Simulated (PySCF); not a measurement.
# Difluorodisulfane (S2F2): NMR shifts, electronic excitations and K edges in gas and solvents

Aim: compute the NMR shifts, electronic excitations and K edges of Difluorodisulfane (S2F2) (`FSSF`), and see what a dielectric continuum does where one was used.

The runs use PySCF 2.14.0, with density-fitted response routines of our own; the level of theory stands in each step. All values are computed, except where a source is named. Atoms count from 0, in the outputs and in this text.

**Measured values to compare with.**

From NIST CCCBDB Release 22 (SRD 101), experimental dipoles, for the gas: dipole moment 1.45 D.

How close the calculation comes is told below.

## (1) The starting structure

4 atoms, charge 0, multiplicity 1; geometry from: GFN2-xTB.

Bonds of the start (Å): F0–S1 1.69, S1–S2 1.92, S2–F3 1.69.

## (2) Relaxing the molecule at PBE0-D3(BJ)/def2-SVP

What the job is given:

```
{"job": {"xc": "PBE0", "basis": "def2-SVP", "d3": "d3bj", "grid": 1, "kind": "geom"}, "charge": 0, "multiplicity": 1}
F     -1.844724     0.534829     0.104773
S     -0.760702    -0.562699    -0.597103
S      0.787863    -0.579767     0.538519
F      1.827798     0.612409    -0.069043
```

Standard output:

```text
step   0  E = -995.13823869  max force = 0.013998
step   1  E = -995.13394213  max force = 0.020338
step   2  E = -995.13866215  max force = 0.011862
step   3  E = -995.14014316  max force = 0.002182
step   4  E = -995.14002439  max force = 0.002706
step   5  E = -995.14016906  max force = 0.000974
step   6  E = -995.14019380  max force = 0.000305
step   7  E = -995.14019395  max force = 0.000182
optimisation converged
```

It took 12 s on 1 thread, shared host.

Step by step: (the energy doesn't fall at every step)

```tsv
step	energy from step 0 (eV)	largest force component (eV/Å)
0	0.0000	0.7198
1	0.1169	1.0458
2	-0.0115	0.6100
3	-0.0518	0.1122
4	-0.0486	0.1391
5	-0.0525	0.0501
6	-0.0532	0.0157
7	-0.0532	0.0094
```

Distances of close pairs at the start and the end, largest changes first:

```tsv
bond	before (Å)	after (Å)	change (Å)
F0–S1	1.695	1.648	-0.046
S2–F3	1.695	1.648	-0.046
S1–S2	1.920	1.923	+0.003
```

The final coordinates are the input of the step that follows.

```tsv
at the end point	value
point group (found at 0.08 Å tolerance)	C2
rotational constants (GHz, main isotopes)	11.005, 2.714, 2.526
dipole moment (D)	1.68
```

## (3) Shielding tensors: PBE0/pcSseg-1 in acetonitrile

What the job is given:

```
{"job": {"kind": "nmr", "xc": "PBE0", "basis": "pcSseg-1", "solvent": "acetonitrile", "pop": true}, "charge": 0, "multiplicity": 1}
F     -1.645160    -0.970501    -0.015096
S     -0.270473    -0.649269    -0.866070
S      1.046746    -0.005846     0.378392
F      0.878844     1.630933     0.479810
```

With the program's defaults for keys left out, this is: GIAO PBE0/pcSseg-1 NMR shielding, non-relativistic, IEF-PCM acetonitrile.

Standard output:

```text
coarse grid: 5424 points
cycle   1  E = -995.3918561544  dE =  5.768e-01  |g| = 6.711e-01  |ddm| = 2.275e+00
cycle   2  E = -995.2366280803  dE =  1.552e-01  |g| = 1.198e+00  |ddm| = 1.062e+00
cycle   3  E = -995.4684100084  dE = -2.318e-01  |g| = 4.889e-02  |ddm| = 6.817e-01
cycle   4  E = -995.4688693129  dE = -4.593e-04  |g| = 1.448e-02  |ddm| = 5.670e-02
cycle   5  E = -995.4689093988  dE = -4.009e-05  |g| = 2.075e-03  |ddm| = 1.222e-02
cycle   6  E = -995.4689106473  dE = -1.248e-06  |g| = 5.056e-04  |ddm| = 3.004e-03
final grid: 46704 points
cycle   7  E = -995.5078936932  dE = -1.652e-05  |g| = 2.512e-03  |ddm| = 1.506e-02
cycle   8  E = -995.5078938371  dE = -1.439e-07  |g| = 2.347e-03  |ddm| = 4.779e-03
cycle   9  E = -995.5078947633  dE = -9.262e-07  |g| = 8.705e-04  |ddm| = 2.255e-03
cycle  10  E = -995.5078948704  dE = -1.070e-07  |g| = 4.349e-05  |ddm| = 4.164e-04
cycle  11  E = -995.5078948708  dE = -4.641e-10  |g| = 1.781e-05  |ddm| = 5.528e-05
converged SCF energy = -995.5078948708

GIAO shielding tensors (ppm)
atom      isotropic    diamagn.    paramagn.     s11        s22        s33       span
  0 F      353.253     475.956    -122.704    194.772    376.545    488.441    293.669
  1 S     -156.184    1050.523   -1206.707   -496.838   -166.364    194.648    691.486
  2 S     -156.245    1050.524   -1206.768   -497.087   -166.415    194.768    691.855
  3 F      353.191     475.951    -122.760    194.601    376.558    488.414    293.813
```

Wall time 4.4 s (1 thread, shared host).

Shifts follow as δ = σ(reference) − σ, with reference shieldings (ppm) from runs at the same level and on the same kind of geometry: 19F CFCl3 180.5, 33S CS2 495. The references are single molecules in the same continuum, so shifts against H2O, NH3, PH3, H3PO4 or CFCl3 are not on the usual liquid scales and can be off by tens of ppm. Atoms listed in one row are averaged.

```tsv
atoms	environment	σ (ppm)	δ (ppm)
F0, F3	fluorine bonded to S	353.2	-172.7
S1, S2	sulfur bonded to F, S	-156	652
```

The run also stored atomic charges by several schemes (e):

```tsv
atoms	Mulliken	IAO	Hirshfeld	ESP fit
F0, F3	-0.39	-0.46	-0.18	-0.19
S1, S2	0.39	0.46	0.18	0.19
```

Mayer bond orders: F0–S1 0.78, S1–S2 1.55, S2–F3 0.78.

## (4) NMR shieldings: PBE0/pcSseg-1 in chloroform

What the job is given:

```
{"job": {"kind": "nmr", "xc": "PBE0", "basis": "pcSseg-1", "solvent": "chloroform", "pop": false}, "charge": 0, "multiplicity": 1}
F     -1.645160    -0.970501    -0.015096
S     -0.270473    -0.649269    -0.866070
S      1.046746    -0.005846     0.378392
F      0.878844     1.630933     0.479810
```

With the program's defaults for keys left out, this is: GIAO PBE0/pcSseg-1 NMR shielding, non-relativistic, IEF-PCM chloroform.

Standard output:

```text
coarse grid: 5424 points
cycle   1  E = -995.3890472201  dE =  5.796e-01  |g| = 6.757e-01  |ddm| = 2.275e+00
cycle   2  E = -995.2200504289  dE =  1.690e-01  |g| = 1.232e+00  |ddm| = 1.092e+00
cycle   3  E = -995.4673089576  dE = -2.473e-01  |g| = 4.923e-02  |ddm| = 7.070e-01
cycle   4  E = -995.4677807999  dE = -4.718e-04  |g| = 1.569e-02  |ddm| = 5.902e-02
cycle   5  E = -995.4678282490  dE = -4.745e-05  |g| = 2.103e-03  |ddm| = 1.282e-02
cycle   6  E = -995.4678295335  dE = -1.284e-06  |g| = 5.140e-04  |ddm| = 3.039e-03
final grid: 46704 points
cycle   7  E = -995.5068087065  dE = -1.652e-05  |g| = 2.521e-03  |ddm| = 1.506e-02
cycle   8  E = -995.5068088315  dE = -1.250e-07  |g| = 2.368e-03  |ddm| = 4.789e-03
cycle   9  E = -995.5068097757  dE = -9.442e-07  |g| = 8.901e-04  |ddm| = 2.277e-03
cycle  10  E = -995.5068098890  dE = -1.133e-07  |g| = 4.672e-05  |ddm| = 4.295e-04
cycle  11  E = -995.5068098895  dE = -5.118e-10  |g| = 1.926e-05  |ddm| = 5.830e-05
converged SCF energy = -995.5068098895

GIAO shielding tensors (ppm)
atom      isotropic    diamagn.    paramagn.     s11        s22        s33       span
  0 F      351.323     475.768    -124.444    190.647    376.007    487.315    296.669
  1 S     -151.388    1050.577   -1201.965   -490.552   -162.508    198.895    689.447
  2 S     -151.441    1050.577   -1202.018   -490.764   -162.560    199.001    689.764
  3 F      351.250     475.761    -124.511    190.451    376.019    487.279    296.828
```

Wall time 3.1 s (1 thread, shared host).

In short: δ F0 -171.7, S1 647 ppm (means over like atoms).

## (5) TDDFT and polarisability: B3LYP/def2-SVPD

What the job is given:

```
{"job": {"kind": "uv", "xc": "B3LYP", "basis": "def2-SVPD", "dynamic": true, "nstates": 6, "ntriplets": 0}, "charge": 0, "multiplicity": 1}
F     -1.645160    -0.970501    -0.015096
S     -0.270473    -0.649269    -0.866070
S      1.046746    -0.005846     0.378392
F      0.878844     1.630933     0.479810
```

Level: TDDFT B3LYP/def2-SVPD, vertical, gas phase, core orbitals frozen in the response.

Standard output:

```text
coarse grid: 5424 points
cycle   1  E = -995.5059055577  dE =  5.597e-01  |g| = 6.387e-01  |ddm| = 2.470e+00
cycle   2  E = -995.2151295072  dE =  2.908e-01  |g| = 1.438e+00  |ddm| = 1.352e+00
cycle   3  E = -995.5829425907  dE = -3.678e-01  |g| = 5.928e-02  |ddm| = 9.246e-01
cycle   4  E = -995.5836805377  dE = -7.379e-04  |g| = 2.369e-02  |ddm| = 9.961e-02
cycle   5  E = -995.5838179430  dE = -1.374e-04  |g| = 3.023e-03  |ddm| = 2.800e-02
cycle   6  E = -995.5838206361  dE = -2.693e-06  |g| = 5.102e-04  |ddm| = 4.487e-03
final grid: 46704 points
cycle   7  E = -995.6753797608  dE = -1.273e-06  |g| = 3.987e-03  |ddm| = 1.104e-02
cycle   8  E = -995.6753718108  dE =  7.950e-06  |g| = 7.846e-03  |ddm| = 7.107e-03
cycle   9  E = -995.6753824433  dE = -1.063e-05  |g| = 2.483e-04  |ddm| = 4.905e-03
cycle  10  E = -995.6753824591  dE = -1.580e-08  |g| = 5.064e-05  |ddm| = 3.685e-04
cycle  11  E = -995.6753824594  dE = -3.135e-10  |g| = 4.092e-05  |ddm| = 8.595e-05
cycle  12  E = -995.6753824598  dE = -3.654e-10  |g| = 6.863e-06  |ddm| = 4.452e-05
converged SCF energy = -995.6753824598

Static polarisability (au): isotropic 44.965, principal 36.310 37.664 60.922

Singlet excitations
state   eV       nm        f      main configurations
  1   4.8767    254.2   0.00006   H->L+1 0.51, H-1->L 0.48
  2   4.9823    248.8   0.00083   H->L 0.57, H-1->L+1 0.41
  3   5.2369    236.8   0.00210   H-1->L 0.51, H->L+1 0.48
  4   5.9307    209.1   0.05041   H-1->L+1 0.34, H->L 0.31, H->L+2 0.25
  5   6.4042    193.6   0.00020   H-1->L+2 0.96
  6   6.4122    193.4   0.03167   H->L+2 0.54, H-2->L 0.36
```

Wall time 5.2 s (1 thread, shared host).

Frontier orbitals and where they lie:

```tsv
orbital	eV	atoms
HOMO−3	-12.32	F3 39 %, F0 39 %, S1 11 %
HOMO−2	-10.17	S1 31 %, S2 31 %, F3 19 %
HOMO−1	-8.58	S2 36 %, S1 36 %, F3 14 %
HOMO	-8.46	S1 38 %, S2 38 %, F0 12 %
LUMO	-2.29	S2 38 %, S1 38 %, F3 12 %
LUMO+1	-2.12	S1 38 %, S2 38 %, F0 12 %
LUMO+2	-0.96	S1 44 %, S2 44 %, F0 6 %
```

With each of the 6 states as a Gaussian band of 0.4 eV half-width at 1/e, the curve within the window shown has maxima at 206 nm (ε 2,400) L/(mol cm). Beyond the last state computed it falls off for lack of states. The curve at chosen wavelengths:

```
 nm  ε (L/mol/cm)
185           780
189          1263
193          1707
198          2130
202          2356
206          2439
210          2312
214          1976
219          1398
223           955
227           611
231           385
235           252
240           167
244           131
248           106
252            85
256            67
261            47
265            34
269            24
273            16
277            10
282             6
286             3
290             2
```

Ground-state properties from the same run:

```tsv
property	computed	measured
dipole moment (D)	1.56	1.45
polarisability (Å³)	6.66	–
HOMO–LUMO gap (eV)	6.17	–
−ε(HOMO) (eV)	8.46	–
C6 with itself (au)	786	–
```

Measured: gas; NIST CCCBDB Release 22 (SRD 101), experimental dipoles.

## (6) Ultraviolet spectrum: B3LYP/def2-SVPD in acetonitrile

What the job is given:

```
{"job": {"kind": "uv", "xc": "B3LYP", "basis": "def2-SVPD", "solvent": "acetonitrile", "nstates": 6, "ntriplets": 0}, "charge": 0, "multiplicity": 1}
F     -1.645160    -0.970501    -0.015096
S     -0.270473    -0.649269    -0.866070
S      1.046746    -0.005846     0.378392
F      0.878844     1.630933     0.479810
```

With the program's defaults for keys left out, this is: TDDFT B3LYP/def2-SVPD, vertical, IEF-PCM acetonitrile (non-equilibrium linear response), core orbitals frozen in the response.

Standard output:

```text
coarse grid: 5424 points
cycle   1  E = -995.5156434722  dE =  5.501e-01  |g| = 6.211e-01  |ddm| = 2.470e+00
cycle   2  E = -995.3033726065  dE =  2.123e-01  |g| = 1.277e+00  |ddm| = 1.261e+00
cycle   3  E = -995.5866548845  dE = -2.833e-01  |g| = 5.718e-02  |ddm| = 8.272e-01
cycle   4  E = -995.5873469897  dE = -6.921e-04  |g| = 1.577e-02  |ddm| = 8.669e-02
cycle   5  E = -995.5874020040  dE = -5.501e-05  |g| = 2.311e-03  |ddm| = 1.897e-02
cycle   6  E = -995.5874035970  dE = -1.593e-06  |g| = 4.806e-04  |ddm| = 3.711e-03
final grid: 46704 points
cycle   7  E = -995.6789806180  dE = -1.809e-06  |g| = 3.671e-03  |ddm| = 1.104e-02
cycle   8  E = -995.6789753199  dE =  5.298e-06  |g| = 6.717e-03  |ddm| = 6.033e-03
cycle   9  E = -995.6789827870  dE = -7.467e-06  |g| = 2.565e-04  |ddm| = 4.101e-03
cycle  10  E = -995.6789828043  dE = -1.729e-08  |g| = 3.018e-05  |ddm| = 3.854e-04
cycle  11  E = -995.6789828045  dE = -2.722e-10  |g| = 9.109e-06  |ddm| = 5.095e-05
converged SCF energy = -995.6789828045

Static polarisability (au): isotropic 60.320, principal 48.079 49.519 83.362

Singlet excitations
state   eV       nm        f      main configurations
  1   4.8839    253.9   0.00014   H->L+1 0.51, H-1->L 0.48
  2   4.9924    248.3   0.00136   H->L 0.58, H-1->L+1 0.40
  3   5.2379    236.7   0.00300   H-1->L 0.51, H->L+1 0.48
  4   5.9145    209.6   0.08477   H-1->L+1 0.39, H->L 0.32, H->L+2 0.18
  5   6.4403    192.5   0.03541   H->L+2 0.60, H-2->L 0.34
  6   6.4700    191.6   0.00008   H-1->L+2 0.95
```

Wall time 4.1 s (1 thread, shared host).

This run: HOMO -8.26 eV, LUMO -2.07 eV; lowest singlet 4.88 eV.

## (7) Excited states and response: B3LYP/def2-SVPD in chloroform

What the job is given:

```
{"job": {"kind": "uv", "xc": "B3LYP", "basis": "def2-SVPD", "solvent": "chloroform", "nstates": 6, "ntriplets": 0}, "charge": 0, "multiplicity": 1}
F     -1.645160    -0.970501    -0.015096
S     -0.270473    -0.649269    -0.866070
S      1.046746    -0.005846     0.378392
F      0.878844     1.630933     0.479810
```

With the program's defaults for keys left out, this is: TDDFT B3LYP/def2-SVPD, vertical, IEF-PCM chloroform (non-equilibrium linear response), core orbitals frozen in the response.

Standard output:

```text
coarse grid: 5424 points
cycle   1  E = -995.5132505511  dE =  5.525e-01  |g| = 6.250e-01  |ddm| = 2.470e+00
cycle   2  E = -995.2849104110  dE =  2.283e-01  |g| = 1.312e+00  |ddm| = 1.281e+00
cycle   3  E = -995.5856405797  dE = -3.007e-01  |g| = 5.740e-02  |ddm| = 8.485e-01
cycle   4  E = -995.5863409545  dE = -7.004e-04  |g| = 1.737e-02  |ddm| = 8.891e-02
cycle   5  E = -995.5864090387  dE = -6.808e-05  |g| = 2.353e-03  |ddm| = 2.048e-02
cycle   6  E = -995.5864106917  dE = -1.653e-06  |g| = 4.862e-04  |ddm| = 3.755e-03
final grid: 46704 points
cycle   7  E = -995.6779828360  dE = -1.734e-06  |g| = 3.709e-03  |ddm| = 1.104e-02
cycle   8  E = -995.6779771672  dE =  5.669e-06  |g| = 6.883e-03  |ddm| = 6.185e-03
cycle   9  E = -995.6779850674  dE = -7.900e-06  |g| = 2.635e-04  |ddm| = 4.220e-03
cycle  10  E = -995.6779850858  dE = -1.836e-08  |g| = 3.184e-05  |ddm| = 3.914e-04
cycle  11  E = -995.6779850861  dE = -2.904e-10  |g| = 1.185e-05  |ddm| = 5.138e-05
converged SCF energy = -995.6779850861

Static polarisability (au): isotropic 55.534, principal 44.162 45.657 76.782

Singlet excitations
state   eV       nm        f      main configurations
  1   4.8752    254.3   0.00013   H->L+1 0.51, H-1->L 0.48
  2   4.9833    248.8   0.00142   H->L 0.58, H-1->L+1 0.40
  3   5.2298    237.1   0.00288   H-1->L 0.51, H->L+1 0.48
  4   5.8985    210.2   0.08816   H-1->L+1 0.40, H->L 0.32, H->L+2 0.18
  5   6.4221    193.1   0.04035   H->L+2 0.60, H-2->L 0.33
  6   6.4489    192.3   0.00009   H-1->L+2 0.95
```

Run time: 4.3 s. Hardware: 1 thread, shared host.

Key values: HOMO -8.30 eV, LUMO -2.12 eV; lowest singlet 4.88 eV.

## (8) Core excitations: BHandHLYP/def2-SVPD+aug-pcX-1

What the job is given:

```
{"job": {"kind": "xas", "xc": "BHandHLYP", "basis": {"default": "aug-pcX-1", "H": "pcseg-1", "S": "def2-SVPD"}}, "charge": 0, "multiplicity": 1}
F     -1.645160    -0.970501    -0.015096
S     -0.270473    -0.649269    -0.866070
S      1.046746    -0.005846     0.378392
F      0.878844     1.630933     0.479810
```

Level: core-valence-separated TDA BHandHLYP/aug-pcX-1 H:pcseg-1 S:def2-SVPD, K edges, non-relativistic, gas phase.

Standard output:

```text
coarse grid: 5424 points
cycle   1  E = -995.5403957212  dE =  5.120e-01  |g| = 6.589e-01  |ddm| = 2.425e+00
cycle   2  E = -995.4751147540  dE =  6.528e-02  |g| = 9.748e-01  |ddm| = 9.936e-01
cycle   3  E = -995.6263396426  dE = -1.512e-01  |g| = 5.390e-02  |ddm| = 5.410e-01
cycle   4  E = -995.6271920730  dE = -8.524e-04  |g| = 1.786e-02  |ddm| = 9.747e-02
cycle   5  E = -995.6273337680  dE = -1.417e-04  |g| = 3.412e-03  |ddm| = 3.045e-02
cycle   6  E = -995.6273452168  dE = -1.145e-05  |g| = 1.266e-03  |ddm| = 1.097e-02
cycle   7  E = -995.6273466516  dE = -1.435e-06  |g| = 2.253e-04  |ddm| = 4.778e-03
final grid: 46704 points
cycle   8  E = -995.6702121155  dE = -3.117e-05  |g| = 2.325e-03  |ddm| = 6.506e-03
cycle   9  E = -995.6702116839  dE =  4.316e-07  |g| = 2.604e-03  |ddm| = 2.246e-03
cycle  10  E = -995.6702126581  dE = -9.743e-07  |g| = 3.201e-04  |ddm| = 1.447e-03
cycle  11  E = -995.6702126740  dE = -1.586e-08  |g| = 1.671e-05  |ddm| = 1.743e-04
cycle  12  E = -995.6702126742  dE = -1.696e-10  |g| = 7.115e-06  |ddm| = 3.647e-05
converged SCF energy = -995.6702126742

F K edge
   eV          f      from atoms
  681.963   0.03957   F3
  681.965   0.03765   F0
  685.701   0.00305   F3
  685.701   0.00303   F0
  686.345   0.00517   F3
  686.346   0.00629   F0
  687.547   0.00393   F3
  687.548   0.00385   F0
  688.881   0.00208   F3
  688.882   0.00214   F0
  688.930   0.00265   F3
  688.931   0.00267   F0
```

Wall time 3.3 s (1 thread, shared host).

## (9) Side by side: NMR shifts

Shifts (ppm), means over like atoms, with basis size and wall time:

```tsv
run	F0	S1	functions	time
PBE0/pcSseg-1 in acetonitrile	-172.7	652	82	4.4 s
PBE0/pcSseg-1 in chloroform	-171.7	647	82	3.1 s
```

The continuum's effect on the ground state:

```tsv
solvent	ε	polarisation energy (Eh)	μ (D)
chloroform	4.71	-0.0032	1.97
acetonitrile	35.69	-0.0045	2.08
```

## (10) Side by side: electronic excitations

Excitations and ground-state properties, with basis size and wall time:

```tsv
run	lowest singlet (eV)	brightest (eV)	f	gap (eV)	α (Å³)	μ (D)	functions	time
B3LYP/def2-SVPD	4.88	5.93	0.050	6.17	6.66	1.56	100	5.2 s
B3LYP/def2-SVPD in acetonitrile	4.88	5.91	0.085	6.19	8.94	2.03	100	4.1 s
B3LYP/def2-SVPD in chloroform	4.88	5.90	0.088	6.18	8.23	1.89	100	4.3 s
```

The continuum's effect on the ground state:

```tsv
solvent	ε	polarisation energy (Eh)	μ (D)
chloroform	4.71	-0.0029	1.89
acetonitrile	35.69	-0.0042	2.03
```

## (11) Results

| quantity | value |
| --- | --- |
| point group | C2 |
| rotational constants (main isotopes) | 11.00, 2.71, 2.53 GHz |
| 19F shifts against CFCl3 (PBE0/pcSseg-1, acetonitrile, means over atoms taken as alike) | -172.7 ppm |
| 33S shifts against CS2 (PBE0/pcSseg-1, acetonitrile, means over atoms taken as alike) | 652 ppm |
| lowest singlet (B3LYP/def2-SVPD) | 4.88 eV (254 nm), f = 0.000 |
| brightest single state of those computed | state 4, 5.93 eV, f = 0.050 |
| F K edge | first line 681.96 eV, strongest 681.96 eV (f = 0.040) |
| range of the shift of S1 | 647 to 652 ppm |
| range of the lowest singlet | 4.88 to 4.88 eV |

What this shows: The optimisation took 7 steps and gained 0.053 eV; among the close pairs (by a distance rule), F0–S1 changed most, from 1.695 to 1.648 Å. At PBE0/pcSseg-1: Shielding is most anisotropic at S1, S2 (span 692 ppm, paramagnetic term -1207 ppm). The first singlet state (HOMO→LUMO+1 0.51, HOMO−1→LUMO 0.48) lies at 4.88 eV and is dark; of the 6 states computed, the strongest absorption comes from state 4 at 5.93 eV (the last state computed is bright too, and its partners may lie past the list). The dipole moment, 1.56 D, compares with 1.45 D measured. At the F edge the strongest single line lifts a 1s electron of F3 into several orbitals, led by LUMO (weight 0.47), and it is the first line. Absolute edge energies from this method are off by several eV; spacings are better. In ppm, S1 (with its like atoms) moves most: its shift spreads over 5 ppm, from 647 (PBE0/pcSseg-1 in chloroform) to 652 (PBE0/pcSseg-1 in acetonitrile). The continuum holds electrostatics alone: no hydrogen bonds to the solvent, and the gas-phase geometry is kept.
